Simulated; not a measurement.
# BSiH (singlet): trial inputs and their diagnosis at distance Si1–B2 = 1.821 Å

2 inputs are run for BSiH (singlet) as typed; the log has to tell whether the result can be used and what must change.

The runs use an electronic-structure code, Gaussian basis; the settings change from run to run.

18 further runs of the same task are left out: 2 for a mislabelled method, 13 that didn't finish, 3 set aside as unsound or not needed.

### 1 What is computed

The geometry derives from a PBE0/def2-TZVP stationary point (not a proven minimum). One bond is set to the value named and the two fragments are kept rigid.

3 atoms, charge 0, spin multiplicity 1.

Atoms are counted from 1 here; the program's logs count them from 0.

Bond lengths: Si1–B2 1.821 Å, Si1–H3 1.516 Å. Angles: B2–Si1–H3 180.0°.

### 2 Input 1

Contents of in.yaml:

```yaml
crystal:
  periodic: [false, false, false]
  atoms:
    - {symbol: Si, position_ang: [0.000000, 0.000000, 0.101712]}
    - {symbol: B, position_ang: [0.000000, 0.000000, -1.719288]}
    - {symbol: H, position_ang: [0.000000, 0.000000, 1.617577]}
basis:
  gaussian: {orbitals: cc-pVDZ}
magnetization: {spin_polarized: false, initial_magnetization: 1}
correlation: {method: fic_nevpt4_sd, electrons: valence, active_space: {window: {electrons: 4, orbitals: 4}}}
scf: {lower_state_search: off}
```

Launch:

```
> dft run in.yaml --threads 1 --pin off --events-out ev --progress --plain --max-ram 2393MiB
```

Standard output:

```text
Error: a molecule whose nuclei and cores have a total charge of 20 cannot have a net charge of 0 together with 1 unpaired electrons
```

Wall time 0.03 s (1 thread of Arm Neoverse V1, shared host).

What is wrong: The run was refused. The number of unpaired electrons doesn't fit the electron count. Fix: make charge and initial_magnetization agree.

### 3 Input 2

Contents of in.yaml:

```yaml
crystal:
  periodic: [false, false, false]
  atoms:
    - {symbol: Si, position_ang: [0.000000, 0.000000, 0.101712]}
    - {symbol: B, position_ang: [0.000000, 0.000000, -1.719288]}
    - {symbol: H, position_ang: [0.000000, 0.000000, 1.617577]}
basis:
  gaussian: {orbitals: def2-SVP}
magnetization: {spin_polarized: true, initial_magnetization: 6}
hamiltonian: {xc: {name: PBE}}
correlation: {method: ccsdt, electrons: valence, diis_vectors: 1}
scf: {lower_state_search: light}
output: {forces: true}
```

Launched as before.

Standard output (excerpt; [...] marks lines left out):

```text
Functional definition: PBE
  name "PBE"
  cite "Perdew, Burke & Ernzerhof, Phys. Rev. Lett. 77, 3865 (1996) doi:10.1103/PhysRevLett.77.3865"
  parent pbe
[...]
586 factors; integrals over basis functions are off by at most 1.8e-7 eV
[...]
a density is far from that of the atoms, so the factors are made again for it
616 factors; integrals over basis functions are off by at most 2.0e-7 eV
[...]
mean field -8546.75812161 eV, -314.0875677685 hartree, gradient 3.4e-6 eV, S^2 12.000840; 9 other end points of the search recorded, 0 dependent functions left out
6 core orbitals not correlated: weight in the atoms' cores, before any rotation towards them, 1.000 or more for the frozen orbitals, at most 0.000 for the correlated occupied ones
reference -8533.47229139 eV, -313.5993225133 hartree; 7, 1 occupied and 24, 30 virtual orbitals, 616 factors
second order -2.56874497 eV of doubles, -0.16429939 eV of singles
cycle   1  -3.09406099 eV  change   -3.6e-1 eV  update   6.3e-2
[...]
cycle  32  -3.39147133 eV  change   -1.2e-7 eV  update   1.7e-7
[...]
Total energy: -8536.86376272 eV, -313.7239567858 hartree
Atom 0 at     0.000000     0.000000     0.101712 Å, force    -0.000000    -0.000000    -0.367262 eV/Å
Atom 1 at     0.000000     0.000000    -1.719288 Å, force    -0.000000     0.000000    -5.193653 eV/Å
Atom 2 at     0.000000     0.000000     1.617577 Å, force    -0.000000     0.000000     5.560915 eV/Å
Dipole moment:    -0.000000     0.000000     0.371638 e Å
```

It took 27 s on 1 thread of Arm Neoverse V1, shared host; peak memory 0.27 GiB.

**Diagnosis.** The run converged, which proves nothing about the input. Far too many unpaired electrons are asked for. Its energy belongs to the state of multiplicity 7, not to the singlet that was meant. Cure: set initial_magnetization to that of the wanted state.

### 4 How the runs ended

| input | level | ended | cause | time |
| --- | --- | --- | --- | --- |
| 1 | NEVPT4(SD)(4,4)/cc-pVDZ | refused | the number of unpaired electrons doesn't fit the electron count | 0.03 s |
| 2 | CCSDT/def2-SVP | converged | far too many unpaired electrons are asked for | 27 s |

1 refused, 1 converged. The input that converges on a wrong geometry or spin is the dangerous one: no error points at it, so geometry and ⟨S²⟩ have to be checked.
